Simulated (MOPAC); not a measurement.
Job for MOPAC: PM3 on CH6Si (SMILES C[SiH3]).

```
PM3 1SCF PRECISE CHARGE=0 THREADS=1
CH6Si

C      0.58335915 1     1.13933933 1     3.97604775 1
Si    -0.21979320 1    -0.54071956 1     4.19918647 1
H      0.67053226 1     1.39037496 1     2.91815076 1
H      1.58419010 1     1.15176611 1     4.41150476 1
H     -0.00599434 1     1.91876879 1     4.46246768 1
H     -1.58097607 1    -0.55461442 1     3.61063036 1
H     -0.33373742 1    -0.87551958 1     5.64015218 1
H      0.58326741 1    -1.59859456 1     3.53925226 1
```

Output:

```
*******************************************************************************
 **                                                                           **
 **                              MOPAC v23.2.5                                **
 **                                                                           **
 *******************************************************************************
 ** MOPAC's Digital Object Identifier: https://doi.org/10.5281/zenodo.6511958 **
 **                                                                           **
 ** Please cite the open-source release paper for use of this MOPAC version:  **
 ** J. E. Moussa and J. J. P. Stewart (2026)                                  **
 ** MOPAC: An open-source semiempirical molecular orbital program             **
 ** J. Open Source Softw., 11(119), 8025, https://doi.org/10.21105/joss.08025 **
 *******************************************************************************

                              PM3 CALCULATION RESULTS

 *******************************************************************************
 *  PM3        - The PM3 Hamiltonian to be used
 *
 *
 *
 *                 CHARGE ON SYSTEM = 0
 *
 *
 *
 *  PRECISE    - TIGHTER CRITERIA TO BE USED
 *  1SCF       - DO 1 SCF AND THEN STOP
 *  THREADS=1  - MULTI-THREADING NOT USED
 *  T=         - A TIME OF 172800.0 SECONDS REQUESTED
 *  DUMP=N     - RESTART FILE WRITTEN EVERY 7200.0 SECONDS REQUESTED
 *******************************************************************************
PM3 1SCF PRECISE CHARGE=0 THREADS=1
 CH6Si

   ATOM   CHEMICAL          X               Y               Z
  NUMBER   SYMBOL      (ANGSTROMS)     (ANGSTROMS)     (ANGSTROMS)

     1       C          0.58335915  *   1.13933933  *   3.97604775  *
     2      Si         -0.21979320  *  -0.54071956  *   4.19918647  *
     3       H          0.67053226  *   1.39037496  *   2.91815076  *
     4       H          1.58419010  *   1.15176611  *   4.41150476  *
     5       H         -0.00599434  *   1.91876879  *   4.46246768  *
     6       H         -1.58097607  *  -0.55461442  *   3.61063036  *
     7       H         -0.33373742  *  -0.87551958  *   5.64015218  *
     8       H          0.58326741  *  -1.59859456  *   3.53925226  *



          CARTESIAN COORDINATES

    NO.       ATOM           X           Y           Z

     1         C          0.5834      1.1393      3.9760
     2        Si         -0.2198     -0.5407      4.1992
     3         H          0.6705      1.3904      2.9182
     4         H          1.5842      1.1518      4.4115
     5         H         -0.0060      1.9188      4.4625
     6         H         -1.5810     -0.5546      3.6106
     7         H         -0.3337     -0.8755      5.6402
     8         H          0.5833     -1.5986      3.5393

  H: (PM3): J. J. P. STEWART, J. COMP. CHEM. 10, 209 (1989).
  C: (PM3): J. J. P. STEWART, J. COMP. CHEM. 10, 209 (1989).
 Si: (PM3): J. J. P. STEWART, J. COMP. CHEM. 10, 209 (1989).

           Empirical Formula: C H6 Si  =     8 atoms



      MOLECULAR POINT GROUP   :   C3v


      RHF CALCULATION, NO. OF DOUBLY OCCUPIED LEVELS = 7


 -------------------------------------------------------------------------------
 PM3 1SCF PRECISE CHARGE=0 THREADS=1
 CH6Si



     1SCF WAS SPECIFIED, SO BFGS WAS NOT USED
     SCF FIELD WAS ACHIEVED


                              PM3 CALCULATION
                                                       MOPAC v23.2.5 Linux




          FINAL HEAT OF FORMATION =         -4.11417 KCAL/MOL =     -17.21368 KJ/MOL


          COSMO AREA              =         96.12 SQUARE ANGSTROMS
          COSMO VOLUME            =         82.83 CUBIC ANGSTROMS

          IONIZATION POTENTIAL    =         11.118203 EV
          HOMO LUMO ENERGIES (EV) =        -11.118  0.703
          NO. OF FILLED LEVELS    =          7
          MOLECULAR WEIGHT        =         46.1439         POINT GROUP:  C3v

          MOLECULAR DIMENSIONS (Angstroms)

            Atom       Atom       Distance
            H     6    H     4     3.68394
            H     5    H     8     3.43793
            H     7    H     3     3.31450


          SCF CALCULATIONS        =          1





   ATOM   CHEMICAL          X               Y               Z
  NUMBER   SYMBOL      (ANGSTROMS)     (ANGSTROMS)     (ANGSTROMS)

     1       C          0.58335915  *   1.13933933  *   3.97604775  *
     2      Si         -0.21979320  *  -0.54071956  *   4.19918647  *
     3       H          0.67053226  *   1.39037496  *   2.91815076  *
     4       H          1.58419010  *   1.15176611  *   4.41150476  *
     5       H         -0.00599434  *   1.91876879  *   4.46246768  *
     6       H         -1.58097607  *  -0.55461442  *   3.61063036  *
     7       H         -0.33373742  *  -0.87551958  *   5.64015218  *
     8       H          0.58326741  *  -1.59859456  *   3.53925226  *

                             CARTESIAN COORDINATES

   1    C        0.583359150     1.139339330     3.976047750
   2   Si       -0.219793200    -0.540719560     4.199186470
   3    H        0.670532260     1.390374960     2.918150760
   4    H        1.584190100     1.151766110     4.411504760
   5    H       -0.005994340     1.918768790     4.462467680
   6    H       -1.580976070    -0.554614420     3.610630360
   7    H       -0.333737420    -0.875519580     5.640152180
   8    H        0.583267410    -1.598594560     3.539252260


           Empirical Formula: C H6 Si  =     8 atoms



      MOLECULAR POINT GROUP   :   C3v


                  EIGENVALUES
 -28.98174 -15.81689 -14.15714 -14.15068 -11.36788 -11.12093 -11.11820   0.70324
   1.70426   2.21203   2.21379   4.55252   4.62811   4.63352


              NET ATOMIC CHARGES AND DIPOLE CONTRIBUTIONS

  ATOM NO.   TYPE          CHARGE      No. of ELECS.   s-Pop       p-Pop
    1          C          -0.272225        4.2722     1.14999     3.12223
    2         Si           0.455979        3.5440     0.95387     2.59015
    3          H           0.055298        0.9447     0.94470
    4          H           0.055290        0.9447     0.94471
    5          H           0.055288        0.9447     0.94471
    6          H          -0.116483        1.1165     1.11648
    7          H          -0.116665        1.1167     1.11667
    8          H          -0.116483        1.1165     1.11648
 DIPOLE           X         Y         Z       TOTAL
 POINT-CHG.     0.098     0.206    -0.031     0.230
 HYBRID         0.083     0.174    -0.021     0.194
 SUM            0.181     0.380    -0.052     0.424


          ATOMIC ORBITAL ELECTRON POPULATIONS

     Atom    s        px        py        pz
    1  C   1.14999   1.03677   1.05346   1.03200
    2 Si   0.95387   0.87096   0.83952   0.87967
    3  H   0.94470
    4  H   0.94471
    5  H   0.94471
    6  H   1.11648
    7  H   1.11667
    8  H   1.11648

 **********************
 *                    *
 * JOB ENDED NORMALLY *
 *                    *
 **********************




 == MOPAC DONE ==
```

The run finished.

Cost: very roughly 0.020 core-seconds.
